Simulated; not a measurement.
# BSiH3 (triplet): correlated methods under varied settings at distance B1–H4 along a hydrogen transfer = 1.110 Å, part 2 of 2

Gaussian basis; the settings change from run to run. Earlier steps stand in the parts before.

## Step 7: NEVPT2(4,3)/cc-pVDZ

Contents of in.yaml:

```yaml
crystal:
  periodic: [false, false, false]
  atoms:
    - {symbol: B, position_ang: [-1.984464, 0.000000, 0.000000]}
    - {symbol: H, position_ang: [-2.581198, 1.033571, 0.000000]}
    - {symbol: H, position_ang: [-2.581198, -1.033571, 0.000000]}
    - {symbol: H, position_ang: [-0.874464, 0.000000, 0.000000]}
    - {symbol: Si, position_ang: [0.980536, 0.000000, 0.000000]}
basis:
  gaussian: {orbitals: cc-pVDZ}
magnetization: {spin_polarized: false, initial_magnetization: 2}
correlation: {method: sc_nevpt2, electrons: valence, active_space: {window: {electrons: 4, orbitals: 3}, states: [{multiplicity: 3, weights: [0.5, 1, 0.5]}], root: 1}}
output: {forces: true}
```

Launch:

```sh
dft run in.yaml --threads 1 --pin off --events-out ev --progress --plain --max-ram 2393MiB
```

What it wrote:

```text
Functional definition: HF
  name "HF"
  cite "Fock, Z. Phys. 61, 126 (1930) doi:10.1007/BF01340294"
  parent pbe
  exchange = exact_x
  correlation = 0
871 factors; integrals over basis functions are off by at most 2.2e-7 eV
mean field evaluation 1: about -8575.0953 eV, gradient 1.4e1 eV
mean field evaluation 2: about -8575.1219 eV, gradient 1.4e1 eV
mean field evaluation 4: about -8577.4250 eV, gradient 3.9e0 eV
mean field evaluation 8: about -8577.6860 eV, gradient 7.0e-2 eV
mean field evaluation 16: about -8577.5632 eV, gradient 1.8e0 eV
mean field evaluation 32: about -8576.3207 eV, gradient 5.3e-1 eV
mean field -8577.68608010 eV, -315.2241492793 hartree, gradient 1.3e-6 eV, S^2 2.000000; 7 other end points of the search recorded, 0 dependent functions left out
reference -8577.68608010 eV, -315.2241492793 hartree; 12, 10 occupied and 35, 37 virtual orbitals, 871 factors
state -8577.62752590 eV, -315.2219974519 hartree
state -8571.83271159 eV, -315.0090419540 hartree
state -8571.52898010 eV, -314.9978800276 hartree
state -8577.62752590 eV, -315.2219974519 hartree; corrected -8581.65487401 eV, -315.3699997654 hartree
state -8571.83271159 eV, -315.0090419540 hartree; corrected -8575.96355014 eV, -315.1608474707 hartree
state -8571.52898010 eV, -314.9978800276 hartree; corrected -8575.65293406 eV, -315.1494325404 hartree
the calculation of the forces begins
Total energy: -8575.96355014 eV, -315.1608474707 hartree
Atom 0 at    -1.984464     0.000000     0.000000 Å, force    -3.862012     0.000000     0.000000 eV/Å
Atom 1 at    -2.581198     1.033571     0.000000 Å, force     0.368416     0.318652    -0.000000 eV/Å
Atom 2 at    -2.581198    -1.033571     0.000000 Å, force     0.368416    -0.318652    -0.000000 eV/Å
Atom 3 at    -0.874464     0.000000     0.000000 Å, force     5.692434    -0.000000    -0.000000 eV/Å
Atom 4 at     0.980536     0.000000     0.000000 Å, force    -2.567254    -0.000000     0.000000 eV/Å
Dipole moment:    -0.162541     0.000000     0.000000 e Å
```

Run time: 0.96 s. Hardware: 1 thread of AMD EPYC 9R45, shared host.

From the report: 2 determinants; active occupations (of the averaged states) 1.50, 1.25, 1.25.

## Step 8: BCCD on UHF/cc-pVDZ

Contents of in.yaml:

```yaml
crystal:
  periodic: [false, false, false]
  atoms:
    - {symbol: B, position_ang: [-1.984464, 0.000000, 0.000000]}
    - {symbol: H, position_ang: [-2.581198, 1.033571, 0.000000]}
    - {symbol: H, position_ang: [-2.581198, -1.033571, 0.000000]}
    - {symbol: H, position_ang: [-0.874464, 0.000000, 0.000000]}
    - {symbol: Si, position_ang: [0.980536, 0.000000, 0.000000]}
basis:
  gaussian: {orbitals: cc-pVDZ}
magnetization: {spin_polarized: true, initial_magnetization: 2}
hamiltonian: {pseudopotentials: {relativity: scalar}}
correlation: {method: bccd, electrons: valence}
scf: {lower_state_search: full}
```

Launched as before.

What it wrote:

```text
Functional definition: HF
  name "HF"
  cite "Fock, Z. Phys. 61, 126 (1930) doi:10.1007/BF01340294"
  parent pbe
  exchange = exact_x
  correlation = 0
445 factors; integrals over basis functions are off by at most 1.2e-3 eV
mean field evaluation 1: about -8590.0794 eV, gradient 1.1e1 eV
mean field evaluation 2: about -8590.1077 eV, gradient 1.1e1 eV
mean field evaluation 4: about -8592.2782 eV, gradient 2.8e0 eV
mean field evaluation 8: about -8592.7569 eV, gradient 4.2e-1 eV
mean field evaluation 16: about -8592.7633 eV, gradient 1.1e-5 eV
mean field evaluation 32: about -8592.7590 eV, gradient 3.3e-1 eV
mean field evaluation 64: about -8590.8516 eV, gradient 5.2e0 eV
mean field evaluation 96: about -8590.0710 eV, gradient 2.5e-1 eV
mean field evaluation 128: about -8590.8554 eV, gradient 6.2e0 eV
mean field evaluation 160: about -8590.0708 eV, gradient 2.4e-1 eV
mean field evaluation 192: about -8591.3974 eV, gradient 8.6e-4 eV
mean field evaluation 224: about -8589.8397 eV, gradient 4.5e0 eV
mean field evaluation 256: about -8592.7633 eV, gradient 8.5e-4 eV
mean field evaluation 288: about -8590.4766 eV, gradient 1.7e0 eV
mean field evaluation 320: about -8591.4824 eV, gradient 3.3e-3 eV
mean field evaluation 352: about -8592.5593 eV, gradient 4.0e0 eV
mean field evaluation 384: about -8591.3973 eV, gradient 2.0e-2 eV
mean field -8592.76333626 eV, -315.7782282235 hartree, gradient 2.4e-6 eV, S^2 2.028768; 11 other end points of the search recorded, 0 dependent functions left out
determinant -8592.76333626 eV, -315.7782282235 hartree, with singles and doubles -8597.82309444 eV, -315.9641709069 hartree
determinant -8591.48240231 eV, -315.7311547689 hartree, with singles and doubles -8596.63679233 eV, -315.9205751086 hartree
determinant -8591.39737789 eV, -315.7280301790 hartree, with singles and doubles -8596.53746128 eV, -315.9169247598 hartree
determinant -8590.07220657 eV, -315.6793310315 hartree, with singles and doubles -8595.41923450 eV, -315.8758306834 hartree
6 core orbitals not correlated: weight in the atoms' cores, before any rotation towards them, 1.000 or more for the frozen orbitals, at most 0.000 for the correlated occupied ones
reference -8592.76333626 eV, -315.7782282235 hartree; 6, 4 occupied and 35, 37 virtual orbitals, 445 factors
second order -3.91474537 eV of doubles, -0.00000000 eV of singles
cycle   1  -5.05671449 eV  change    3.0e-3 eV  update   6.5e-3
cycle   2  -5.05351332 eV  change    3.2e-3 eV  update   2.5e-3
cycle   3  -5.05191249 eV  change    1.6e-3 eV  update   1.6e-3
cycle   4  -5.05235180 eV  change   -4.4e-4 eV  update   7.9e-4
cycle   5  -5.05262566 eV  change   -2.7e-4 eV  update   3.3e-4
cycle   6  -5.05260850 eV  change    1.7e-5 eV  update   1.4e-4
cycle   7  -5.05263043 eV  change   -2.2e-5 eV  update   5.3e-5
cycle   8  -5.05263792 eV  change   -7.5e-6 eV  update   2.4e-5
cycle   9  -5.05263125 eV  change    6.7e-6 eV  update   9.7e-6
Total energy: -8597.81596751 eV, -315.9639089970 hartree
Relativity: scalar
```

Wall time 1.6 s (1 thread of AMD EPYC 9R45, shared host).

From the report: ⟨S²⟩ of the determinant 2.029 (pure triplet: 2.00); correlation -5.0526 eV; largest double amplitude 0.07.

## Step 9: CCSD/cc-pVDZ

Changes to in.yaml since step 8:

```diff
@@ -9,6 +9,6 @@
 basis:
-  gaussian: {orbitals: cc-pVDZ}
+  gaussian: {orbitals: cc-pVDZ, point_charges: [{charge: -1.00, position_ang: [4.957, -0.860, -0.567]}]}
 magnetization: {spin_polarized: true, initial_magnetization: 2}
-hamiltonian: {pseudopotentials: {relativity: scalar}}
-correlation: {method: bccd, electrons: valence}
-scf: {lower_state_search: full}
+hamiltonian: {xc: {name: PBE}}
+correlation: {method: ccsd, electrons: outside_noble_gas}
+accuracy: high
```

Same command.

What it wrote:

```text
Functional definition: PBE
  name "PBE"
  cite "Perdew, Burke & Ernzerhof, Phys. Rev. Lett. 77, 3865 (1996) doi:10.1103/PhysRevLett.77.3865"
  parent pbe
  parameter kappa = 0.804
  parameter beta = 0.06672455060314922
  exchange = pbe_x(kappa = kappa, mu = beta*pi^2/3)
  correlation = pbe_c(beta = beta)
994 factors; integrals over basis functions are off by at most 3.4e-9 eV
mean field evaluation 1: about -8584.0054 eV, gradient 2.8e1 eV
mean field evaluation 2: about -8584.0008 eV, gradient 2.8e1 eV
mean field evaluation 4: about -8590.5162 eV, gradient 1.6e1 eV
mean field evaluation 8: about -8592.7867 eV, gradient 1.4e-1 eV
mean field evaluation 16: about -8592.7853 eV, gradient 2.6e-4 eV
mean field evaluation 32: about -8592.6156 eV, gradient 3.8e0 eV
mean field -8592.78533035 eV, -315.7790364912 hartree, gradient 9.1e-8 eV, S^2 2.004437; 2 other end points of the search recorded, 0 dependent functions left out
6 core orbitals not correlated: weight in the atoms' cores, before any rotation towards them, 1.000 or more for the frozen orbitals, at most 0.000 for the correlated occupied ones
reference -8577.04447549 eV, -315.2005707445 hartree; 6, 4 occupied and 35, 37 virtual orbitals, 994 factors
second order -4.52221136 eV of doubles, -0.36233785 eV of singles
cycle   1  -5.47410252 eV  change   -7.3e-1 eV  update   7.3e-2
cycle   2  -5.75098362 eV  change   -2.8e-1 eV  update   3.6e-2
cycle   3  -5.81335491 eV  change   -6.2e-2 eV  update   2.0e-2
cycle   4  -5.83235966 eV  change   -1.9e-2 eV  update   1.4e-2
cycle   5  -5.83971768 eV  change   -7.4e-3 eV  update   5.8e-3
cycle   6  -5.83972819 eV  change   -1.1e-5 eV  update   1.5e-3
cycle   7  -5.84036382 eV  change   -6.4e-4 eV  update   6.6e-4
cycle   8  -5.84042649 eV  change   -6.3e-5 eV  update   2.5e-4
cycle   9  -5.84034699 eV  change    7.9e-5 eV  update   1.4e-4
cycle  10  -5.84039480 eV  change   -4.8e-5 eV  update   9.1e-5
cycle  11  -5.84038753 eV  change    7.3e-6 eV  update   5.7e-5
cycle  12  -5.84039860 eV  change   -1.1e-5 eV  update   3.0e-5
cycle  13  -5.84038274 eV  change    1.6e-5 eV  update   1.8e-5
cycle  14  -5.84037650 eV  change    6.2e-6 eV  update   1.1e-5
cycle  15  -5.84037395 eV  change    2.6e-6 eV  update   5.4e-6
cycle  16  -5.84037430 eV  change   -3.6e-7 eV  update   2.5e-6
cycle  17  -5.84037521 eV  change   -9.1e-7 eV  update   1.6e-6
cycle  18  -5.84037535 eV  change   -1.4e-7 eV  update   1.1e-6
cycle  19  -5.84037578 eV  change   -4.3e-7 eV  update   6.6e-7
cycle  20  -5.84037567 eV  change    1.1e-7 eV  update   3.4e-7
cycle  21  -5.84037548 eV  change    1.8e-7 eV  update   1.5e-7
cycle  22  -5.84037546 eV  change    2.0e-8 eV  update   7.7e-8
cycle  23  -5.84037541 eV  change    5.3e-8 eV  update   4.8e-8
cycle  24  -5.84037544 eV  change   -3.1e-8 eV  update   4.1e-8
cycle  25  -5.84037544 eV  change   -1.2e-9 eV  update   2.8e-8
cycle  26  -5.84037522 eV  change    2.3e-7 eV  update   1.1e-7
cycle  27  -5.84037518 eV  change    3.6e-8 eV  update   4.0e-8
cycle  28  -5.84037518 eV  change    5.2e-9 eV  update   1.5e-8
cycle  29  -5.84037518 eV  change   -3.4e-9 eV  update   8.0e-9
cycle  30  -5.84037518 eV  change  -2.4e-10 eV  update   4.5e-9
cycle  31  -5.84037518 eV  change   6.5e-10 eV  update   2.2e-9
cycle  32  -5.84037518 eV  change  -1.4e-11 eV  update   1.0e-9
WARN: these amplitudes may be one of several solutions (largest doubles amplitude 0.06, level shift 0.70 eV)
Total energy: -8582.88485066 eV, -315.4152005736 hartree
```

Wall time 2.6 s (1 thread of AMD EPYC 9R45, shared host).

From the report: ⟨S²⟩ of the determinant 2.004 (pure triplet: 2.00); correlation -5.8404 eV; T1 0.061; largest double amplitude 0.06. The orbitals are Kohn-Sham ones, so correlation energy and T1 don't compare with those on Hartree-Fock orbitals. The report flags that the cluster equations may have other roots.

## Step 10: The runs in one table

Where basis and cores are those of an earlier UCCSDT(Q)/cc-pVDZ run (-8583.0067 eV), and the state is the same kind, the miss against it is given. † marks a result that the program doubts.

```
                                                  level         correlated  functions  energy (eV)  from UCCSDT(Q) (meV)    time
                                    CCSD on UHF/cc-pVDZ  outside noble gas         47   -8582.8701                 136.6   1.8 s
                                    MP2 on ROHF/cc-pVDZ                all         47   -8581.9470                        0.39 s
                                           CISD/cc-pVDZ  outside noble gas         47   -8582.4953                 511.3   1.2 s
                                    MP2 on ROHF/cc-pVDZ            valence         47   -8581.7357                1270.9  0.51 s
             MP2 on UHF/cc-pVDZ (beside a point charge)  outside noble gas         47   -8581.8229                        0.24 s
     NEVPT2(4,3)/cc-pVDZ (excited root 1 of an average)            valence         47   -8575.9636                        0.96 s
                   BCCD on UHF/cc-pVDZ (relativity set)            valence         47   -8597.8160                         1.6 s
CCSD/cc-pVDZ (beside a point charge, on PBE orbitals) †  outside noble gas         47   -8582.8849                         2.6 s
```

## Step 11: Summary of results

The summary covers parts 1 to 2.

```
quantity                                                           value
    runs                                                               8
quickest              MP2 on UHF/cc-pVDZ (beside a point charge), 0.24 s
 slowest  CCSD/cc-pVDZ (beside a point charge, on PBE orbitals) †, 2.6 s
```

Total energies in different bases, with other cores or another treatment of relativity can't be set against each other. CCSD/cc-pVDZ (beside a point charge, on PBE orbitals) † took 11 times as long as MP2 on UHF/cc-pVDZ (beside a point charge); the jobs differ in more than the method. Among the correlated runs with a miss given, it spans +137 to +1271 meV.
